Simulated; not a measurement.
### Question
TiSe₂ (CdI2 type, space group No. 164) is relaxed with plane-wave PAW PBE+D3(BJ). What lattice parameters of the conventional cell result?

### Answer
a = 3.482 Å, c = 5.864 Å.

### Question
Give the free coordinates with the occupied sites.

### Answer
In one choice of origin and axes:

```json
[
 {"atom": "Ti", "site": "1a", "symmetry": "-3m.", "x": "0.0000", "y": "0.0000", "z": "0.0000"},
 {"atom": "Se", "site": "2d", "symmetry": "3m.", "x": "0.3333", "y": "0.6667", "z": "0.2648"}
]
```

### Question
Is it a metal or does it have a gap at this level?

### Answer
No gap at this level.

Measured, for comparison: a (Å) 3.536 [temperature not stated; as given in Torbjörn Björkman, The Journal of Chemical Physics (2014), arXiv:1406.2436] against 3.482; c (Å) 5.996 [temperature not stated; as given in Torbjörn Björkman, The Journal of Chemical Physics (2014), arXiv:1406.2436] against 5.864. The calculation is for a static lattice.

Space group P-3m1 (CdI2 type). The PBE+D3(BJ) relaxation kept the symmetry of its start. No spin polarisation was allowed. Scalar-relativistic: spin–orbit coupling is off unless named, which matters more the heavier the elements.

Potentials: the later of the program's two PAW sets.
